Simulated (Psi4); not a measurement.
**revPBE/def2-SVP run of C4H6 (methylenecyclopropane)**

Aim: the vertical ionisation energy of C4H6 (methylenecyclopropane) at revPBE/def2-SVP, from 2 runs. 

Program for the calculation: Psi4 1.11.

1 further run of the same task is left out (set aside as unsound or not needed).

**Experimental background.**

From NIST CCCBDB, for the gas: dipole moment 0.4 D.

The runs below are set against these values where they give the same quantity.

### Step 1. The structure to begin with

C4H6 has 10 atoms, charge 0, and is taken as a singlet. SMILES: `C=C1CC1`. Geometry: relaxed at PBE0-D4/def2-TZVP.

Bond lengths: C1–C2 1.314 Å, C2–C3 1.458 Å, C2–C4 1.458 Å, C3–C4 1.528 Å, C1–H5 1.085 Å, C1–H6 1.085 Å, C3–H7 1.085 Å, C3–H8 1.085 Å, C4–H9 1.085 Å, C4–H10 1.085 Å. Some angles: C1–C2–C3 148.4°, C1–C2–C4 148.4°, C3–C2–C4 63.2°, C2–C3–C4 58.4°, C2–C4–C3 58.4°, C2–C1–H5 121.2°, C2–C1–H6 121.2°, C2–C3–H7 118.7°, C2–C3–H8 118.7°, C4–C3–H7 117.7°.

### Step 2. Energy and forces at revPBE/def2-SVP

input.in reads:

```
memory 2200 MB

molecule {
  0 1
  C     -1.246550     0.749310    -0.827290
  C     -0.267200     0.160900    -0.177320
  C      0.559730    -1.024530     0.014480
  C      0.756050     0.233700     0.858730
  H     -1.784520     0.237140    -1.617880
  H     -1.546990     1.765000    -0.593050
  H      0.122140    -1.892780     0.496620
  H      1.316520    -1.257730    -0.727620
  H      1.642590     0.831980     0.674530
  H      0.448240     0.197000     1.898790
  symmetry c1
  no_reorient
  no_com
}

set basis def2-SVP
set puream true
set e_convergence 1e-09
set d_convergence 1e-08
set scf_type pk
set dft_radial_points 99
set dft_spherical_points 590

energy_value, wavefunction = gradient("revpbe", return_wfn=True)
oeprop(wavefunction, "LOWDIN_CHARGES", "QUADRUPOLE", "DIPOLE")
```

Started as:

```bash
$ psi4 -i input.in -o input.out -n 1
```

input.out:

```text
[...]
  Running in c1 symmetry.
[...]
  Nuclear repulsion =  109.841328026257159
[...]
  Multiplicity = 1
[...]
  Nalpha       = 15
  Nbeta        = 15
[...]
    Number of basis functions: 86
[...]
   @RKS iter   1:  -155.36494259481717    1.07133e-01   9.94207e-03 ADIIS/DIIS
[...]
   @RKS iter  11:  -155.80756460649701   -1.10845e-12   4.22429e-09 DIIS
[...]
    Orbital Energies [Eh]
    ---------------------
    Doubly Occupied:
       1A     -9.914023     2A     -9.913241     3A     -9.913217
       4A     -9.898804     5A     -0.787990     6A     -0.641305
       7A     -0.540625     8A     -0.474379     9A     -0.429121
      10A     -0.413693    11A     -0.381923    12A     -0.324666
      13A     -0.270738    14A     -0.252187    15A     -0.225940
[...]
  @RKS Final Energy:  -155.80756460649701
   => Energetics <=
    Nuclear Repulsion Energy =            109.8413280262571590
    One-Electron Energy =                -425.3008947128699901
    Two-Electron Energy =                 183.5125767495770219
    DFT Exchange-Correlation Energy =     -23.8605746694611760
    Empirical Dispersion Energy =           0.0000000000000000
    VV10 Nonlocal Energy =                  0.0000000000000000
    Total Energy =                       -155.8075646064970101
[...]
  -Total Gradient:
     Atom            X                  Y                   Z
    ------   -----------------  -----------------  -----------------
       1        0.011309889730    -0.006802476503     0.007495661194
       2       -0.006181899637     0.003743033147    -0.004093166138
       3       -0.001771554613     0.002054824320    -0.000645838240
       4       -0.002051239957     0.000214075447    -0.001888020318
       5        0.006532210134     0.005436507440     0.009189604677
       6        0.003858107296    -0.011686689362    -0.002289659210
       7        0.004841240261     0.011083185019    -0.005193116924
       8       -0.008921312620     0.003762908307     0.008904960278
       9       -0.010686280721    -0.007562774700     0.001311769432
      10        0.003070669110    -0.000242488412    -0.012792306457
[...]
 Multipole Moments:
 ------------------------------------------------------------------------------------
     Multipole            Electronic (a.u.)      Nuclear  (a.u.)        Total (a.u.)
 ------------------------------------------------------------------------------------
 L = 1.  Multiply by 2.5417464519 to convert [e a0] to [Debye]
 Dipole X            :          1.9866841           -1.8705265            0.1161576
 Dipole Y            :         -1.1978396            1.1279586           -0.0698810
 Dipole Z            :          1.3187255           -1.2415690            0.0771565
 Magnitude           :                                                    0.1559778
 L = 2.  Multiply by 1.3450342976 to convert [e a0^2] to [Debye ang]
 Quadrupole XX       :       -108.7737639           90.2979663          -18.4757976
 Quadrupole XY       :         42.2096479          -42.2407720           -0.0311241
[...]
```

Run time: 20 s. Hardware: 1 thread of Intel Xeon 6975P-C (Granite Rapids), shared host; peak memory 0.94 GiB.

### Step 3. The doublet cation: the energy at U-revPBE/def2-SVP

c4h6.xyz reads:

```xyz
10
C4H6
C     -1.246550     0.749310    -0.827290
C     -0.267200     0.160900    -0.177320
C      0.559730    -1.024530     0.014480
C      0.756050     0.233700     0.858730
H     -1.784520     0.237140    -1.617880
H     -1.546990     1.765000    -0.593050
H      0.122140    -1.892780     0.496620
H      1.316520    -1.257730    -0.727620
H      1.642590     0.831980     0.674530
H      0.448240     0.197000     1.898790
```

job.py reads:

```python
import psi4

psi4.set_memory(2200000000)
psi4.set_num_threads(1)
psi4.set_output_file('output.dat', False)

with open('c4h6.xyz') as f:
    atoms = ''.join(f.readlines()[2:])
geom = psi4.geometry('1 2\n' + atoms + 'symmetry c1')

psi4.set_options({
    'reference': 'uks',
    'puream': True,
    'e_convergence': 1e-09,
    'd_convergence': 1e-08,
    'scf_type': 'pk',
    'dft_radial_points': 99,
    'dft_spherical_points': 590,
    'maxiter': 100,
})

e, wfn = psi4.energy('revpbe/def2-SVP', return_wfn=True)
psi4.oeprop(wfn, 'QUADRUPOLE', 'DIPOLE', 'MULLIKEN_CHARGES', title='REVPBE')
print('E =', round(e, 9))
for k, v in sorted(psi4.core.scalar_variables().items()):
    print(f'{k:45s} {v:18.10f}')
```

Started as:

```bash
$ python job.py
```

output.dat:

```text
[...]
  Running in c1 symmetry.
[...]
  Nuclear repulsion =  109.841328026257159
[...]
  Multiplicity = 2
[...]
  Nalpha       = 15
  Nbeta        = 14
[...]
    Number of basis functions: 86
[...]
   @UKS iter   1:  -155.19215238373499    2.79923e-01   7.88201e-03 DIIS/ADIIS
[...]
   @UKS iter  13:  -155.45377311388273   -2.10036e-11   6.87115e-09 DIIS
[...]
   @S^2 Observed:                7.520269971E-01
[...]
    Orbital Energies [Eh]
    ---------------------
    Alpha Occupied:
       1A    -10.223245     2A    -10.216847     3A    -10.144130
       4A    -10.144111     5A     -1.051005     6A     -0.945946
       7A     -0.771352     8A     -0.727478     9A     -0.676990
      10A     -0.669701    11A     -0.656036    12A     -0.546870
      13A     -0.537171    14A     -0.507347    15A     -0.505886
    Alpha Virtual:
      16A     -0.313840    17A     -0.146739    18A     -0.130857
      19A     -0.119917    20A     -0.089093    21A     -0.087445
      22A     -0.049485    23A     -0.033005    24A     -0.020291
      25A      0.017018    26A      0.063978    27A      0.079151
[...]
  @UKS Final Energy:  -155.45377311388273
   => Energetics <=
    Nuclear Repulsion Energy =            109.8413280262571590
    One-Electron Energy =                -417.5438618043928045
    Two-Electron Energy =                 175.8149778144353377
    DFT Exchange-Correlation Energy =     -23.5662171501824247
    Empirical Dispersion Energy =           0.0000000000000000
    VV10 Nonlocal Energy =                  0.0000000000000000
    Total Energy =                       -155.4537731138827326
[...]
 Multipole Moments:
 ------------------------------------------------------------------------------------
     Multipole            Electronic (a.u.)      Nuclear  (a.u.)        Total (a.u.)
 ------------------------------------------------------------------------------------
 L = 1.  Multiply by 2.5417464519 to convert [e a0] to [Debye]
 Dipole X            :         -0.8892716            0.4120741           -0.4771975
 Dipole Y            :          0.5352585           -0.2484925            0.2867660
 Dipole Z            :         -0.5901786            0.2734950           -0.3166837
 Magnitude           :                                                    0.6405003
 L = 2.  Multiply by 1.3450342976 to convert [e a0^2] to [Debye ang]
 Quadrupole XX       :       -101.6101153           90.1869975          -11.4231178
 Quadrupole XY       :         40.1930146          -42.1738560           -1.9808414
[...]
  Mulliken Charges: (a.u.)
   Center  Symbol    Alpha    Beta     Spin     Total
       1     C     3.21995  2.58352  0.63643  0.19653
       2     C     3.17799  2.83790  0.34009 -0.01589
       3     C     3.00282  3.00443 -0.00161 -0.00725
       4     C     3.00279  3.00439 -0.00160 -0.00719
       5     H     0.41903  0.44897 -0.02994  0.13200
       6     H     0.41902  0.44896 -0.02994  0.13202
       7     H     0.43959  0.41799  0.02160  0.14243
       8     H     0.43961  0.41792  0.02169  0.14246
       9     H     0.43959  0.41798  0.02160  0.14243
      10     H     0.43961  0.41794  0.02168  0.14245
[...]
```

Standard output:

```text
E = -155.453773114
CURRENT ENERGY                                   -155.4537731139
CURRENT REFERENCE ENERGY                         -155.4537731139
DD SOLVATION ENERGY                                 0.0000000000
DFT FUNCTIONAL TOTAL ENERGY                      -155.4537731139
DFT TOTAL ENERGY                                 -155.4537731139
DFT VV10 ENERGY                                     0.0000000000
DFT XC ENERGY                                     -23.5662171502
GRID ELECTRONS ALPHA                               15.0000000556
GRID ELECTRONS BETA                                14.0000000916
GRID ELECTRONS TOTAL                               29.0000001473
NUCLEAR REPULSION ENERGY                          109.8413280263
ONE-ELECTRON ENERGY                              -417.5438618044
PCM POLARIZATION ENERGY                             0.0000000000
PE ENERGY                                           0.0000000000
SCF ITERATION ENERGY                             -155.4537731139
SCF ITERATIONS                                     13.0000000000
SCF TOTAL ENERGY                                 -155.4537731139
TWO-ELECTRON ENERGY                               175.8149778144
XC GRID RADIAL POINTS                              99.0000000000
XC GRID SPHERICAL POINTS                          590.0000000000
XC GRID TOTAL POINTS                           549535.0000000000
```

Run time: 23 s. Hardware: 1 thread of Intel Xeon 6975P-C (Granite Rapids), shared host; peak memory 0.95 GiB.

### Step 4. Results

At revPBE/def2-SVP:

| quantity | value |
| --- | --- |
| singlet C4H6: total energy | -155.80756 Eh |
| singlet C4H6: dipole moment | 0.40 D |
| singlet C4H6: HOMO energy | -6.15 eV |
| singlet C4H6: LUMO energy | -0.63 eV |
| singlet C4H6: HOMO–LUMO gap | 5.52 eV |
| singlet C4H6: largest force on an atom | 0.780 eV/Å |
| doublet cation: total energy | -155.45377 Eh |
| doublet cation: HOMO energy (highest over α and β) | -13.72 eV |
| doublet cation: LUMO energy (lowest over α and β) | -13.00 eV |
| doublet cation: ⟨S²⟩ | 0.752 |
| vertical ionisation energy (to the doublet cation) | 9.627 eV |

The vertical ionisation energy comes to 9.63 eV (222 kcal/mol). The largest force (singlet C4H6) is 0.78 eV/Å: the shape isn't a stationary point for this species at this level. The negative HOMO energy of the first species, 6.15 eV, lies 3.48 eV below that difference. At revPBE/def2-SVP: Experiment gives 0.40 D for the dipole moment (NIST CCCBDB), so the computed value is within 0.01 D.
